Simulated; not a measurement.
**Fe, first-principles data**

Fe:
```yaml
crystal:
  lattice:
    - [-1.39274, 1.39274, 1.39274]
    - [1.39274, -1.39274, 1.39274]
    - [1.39274, 1.39274, -1.39274]
  atoms:
    - { symbol: Fe, position: [0.00000, 0.00000, 0.00000] }
```
The run is spin-polarised; directions of the spins, atom by atom: ↑.

Space group Im-3m (No. 229), bcc (W type); conventional cell a = 2.785 Å, b = 2.785 Å, c = 2.785 Å, α = 90.00°, β = 90.00°, γ = 90.00°.

Method: PBEsol (plane waves, PAW). Geometry: relaxed at this level of theory. Other levels are named where they apply.

Cell and energy:

- Volume per atom: 10.81 Å³
- Density: 8.58 g/cm³

Electronic structure:

- Electronic character: metallic (no gap)
- Density of states at the Fermi level: 0.94 states/eV per atom (mean over ±0.08 eV)

Magnetism:

- Magnetic order: ferromagnetic
- Net moment: 2.08 μB per atom

Mechanics:

- Bulk modulus (Birch–Murnaghan fit): 224 GPa
- Pressure derivative B′: 5.3
- Elastic constants (relaxed ions, GPa): C11 = 324, C12 = 176, C44 = 137
- Mechanical stability: stable (all eigenvalues of C positive)
- Hill bulk and shear moduli: 226 and 107 GPa
- Young's modulus: 277 GPa
- Poisson's ratio: 0.30
- Debye temperature from the elastic constants: 531 K

Measured values beside these (the calculation is for a static lattice, so differences also hold thermal and zero-point effects unless the basis says static lattice):

| quantity | measured | PBEsol | basis and source |
|---|---|---|---|
| a (Å) | 2.853 | 2.785 | static lattice; 0 K; static lattice: zero-point anharmonic expansion removed; as given in Daniel Mejia-Rodriguez, S. B. Trickey, Physical review. B. (2018), arXiv:1807.09216 |
| B₀ (GPa) | 174 | 224 | static lattice; 0 K; corrected for temperature and zero-point phonon effects; as given in H. Levämäki, M. P. J. Punkkinen, K. Kokko et al., Physical Review B (2014), arXiv:1402.3671 |
| C11 (GPa) | 243 | 324 | 0 K or low temperature; 4 K; as given in Xianwei Sha, R. E. Cohen, Physical Review B (2006), arXiv:cond-mat/0612308 |
| C12 (GPa) | 138 | 176 | 0 K or low temperature; 4 K; as given in Xianwei Sha, R. E. Cohen, Physical Review B (2006), arXiv:cond-mat/0612308 |
| C44 (GPa) | 122 | 137 | 0 K or low temperature; 4 K; as given in Xianwei Sha, R. E. Cohen, Physical Review B (2006), arXiv:cond-mat/0612308 |

The PBEsol relaxation kept the symmetry of its start. Magnetic state: ferromagnetic, chosen from 3 collinear starts compared on coarse meshes (ties went to the first, and starts can fall back to one state), not a proven ground state. Textbook magnetic order: ferromagnetic. As this level gives no gap, shear constants depend on the k-mesh and smearing (Fermi–Dirac, 0.1 eV here). On the denser mesh and wider smearing of the elastic run this cell carries a stress of 0.4 GPa.

Potentials: the earlier of the program's two PAW sets. The files were generated under PBE; for other functionals the program regenerates the frozen cores, and for LDA and PBEsol the local potential too.
